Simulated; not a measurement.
## Property card for GeO2

GeO₂:
```yaml
crystal:
  lattice:
    - [4.42785, 0.00000, 0.00000]
    - [0.00000, 4.42785, 0.00000]
    - [0.00000, 0.00000, 2.88428]
  atoms:
    - { symbol: Ge, position: [0.50000, 0.50000, 0.50000] }
    - { symbol: Ge, position: [0.00000, 0.00000, 0.00000] }
    - { symbol: O, position: [0.69369, 0.69369, 0.00000] }
    - { symbol: O, position: [0.30631, 0.30631, 0.00000] }
    - { symbol: O, position: [0.80631, 0.19369, 0.50000] }
    - { symbol: O, position: [0.19369, 0.80631, 0.50000] }
```

Space group P4_2/mnm (No. 136), rutile; conventional cell a = b = 4.428 Å, c = 2.884 Å, α = β = γ = 90.00°.

Method: PBEsol (plane waves, PAW). Structure relaxed to zero pressure with the same functional. Other levels are named where they apply.

Cell and energy:

Volume per atom: 9.42 Å³
Density: 6.14 g/cm³
Formation energy from the elements (no fitted shifts): -1.70 eV/atom

Electronic structure:

* **Band gap**: 1.57 eV (direct)
* **Valence-band maximum**: at Γ
* **Conduction-band minimum**: at Γ
* **Electron effective mass**: 0.20, 0.24, 0.24 mₑ (principal values)
* **Electron effective mass with spin–orbit coupling**: 0.20, 0.24, 0.24 mₑ (principal values)
* **Hole effective mass**: 1.1, 1.1, 1.8 mₑ (principal values)
* **Hole effective mass with spin–orbit coupling**: 1.1, 1.1, 1.8 mₑ (principal values)
* **HSE06 gap on the PBEsol cell**: 3.55 eV
* **Gap with spin–orbit coupling**: 1.57 eV

Mechanics:

* **Bulk modulus (Birch–Murnaghan fit)**: 217 GPa
* **Pressure derivative B′**: 6.1
* **Elastic constants (relaxed ions, GPa)**: C11 = 291, C12 = 172, C13 = 167, C33 = 536, C44 = 142, C66 = 244
* **Mechanical stability**: stable (all eigenvalues of C positive)
* **Hill bulk and shear moduli**: 229 and 132 GPa
* **Young's modulus**: 333 GPa
* **Poisson's ratio**: 0.26
* **Debye temperature from the elastic constants**: 726 K

Dielectric response:

Electronic dielectric constant ε∞ (DFPT): 4.36 (xx = yy), 4.67 (zz)
Static dielectric constant ε0 (ions relaxed, cell fixed): 15.6 (xx = yy), 11.1 (zz)
Born charges (a third of the trace): Ge +4.23, O -2.12 e

Phonons:

- Highest zone-centre frequency (without LO–TO term): 101.3 meV
- Zone-centre stability: no imaginary mode at Γ
- Dynamical stability on the path: stable (no imaginary branch)
- Zero-point energy: 80.8 meV/atom
- Vibrational entropy at 300 K: 14.4 J/(K·mol of atoms)

Measured values beside these (the calculation is for a static lattice, so differences also hold thermal and zero-point effects unless the basis says static lattice):

| quantity | measured | PBEsol | basis and source |
|---|---|---|---|
| gap (eV) | 4.68 | 1.57 (1.57 with spin–orbit coupling); HSE06 3.55 | direct (forbidden), UV absorption; temperature not stated; as given in Kelsey A. Mengle, Sieun Chae, Emmanouil Kioupakis, Journal of Applied Physics (2019), arXiv:1905.10301 |
| a (Å) | 4.397 | 4.428 | temperature not stated; as given in Shoichiro Saito, Tomoya Ono, Japanese Journal of Applied Physics (2011), arXiv:1008.4998 |
| c (Å) | 2.862 | 2.884 | room temperature; as given in Zenji Hiroi, Progress in Solid State Chemistry (2015), arXiv:1503.02262 |
| C11 (GPa) | 337 | 291 | temperature not stated; as given in Cem Sevik, Ceyhun Bulutay, Journal of Materials Science (2007), arXiv:cond-mat/0610176 |
| C12 (GPa) | 188 | 172 | temperature not stated; as given in Cem Sevik, Ceyhun Bulutay, Journal of Materials Science (2007), arXiv:cond-mat/0610176 |
| C13 (GPa) | 187 | 167 | temperature not stated; as given in Cem Sevik, Ceyhun Bulutay, Journal of Materials Science (2007), arXiv:cond-mat/0610176 |
| C33 (GPa) | 599 | 536 | temperature not stated; as given in Cem Sevik, Ceyhun Bulutay, Journal of Materials Science (2007), arXiv:cond-mat/0610176 |
| C44 (GPa) | 162 | 142 | temperature not stated; as given in Cem Sevik, Ceyhun Bulutay, Journal of Materials Science (2007), arXiv:cond-mat/0610176 |

Symmetry was held in the PBEsol relaxation. The references are the lowest solids computed at this level, not always the standard phases (solids in place of the gases). Scalar-relativistic: spin–orbit coupling is off unless named, which matters more the heavier the elements.

Potentials: the later of the program's two PAW sets.
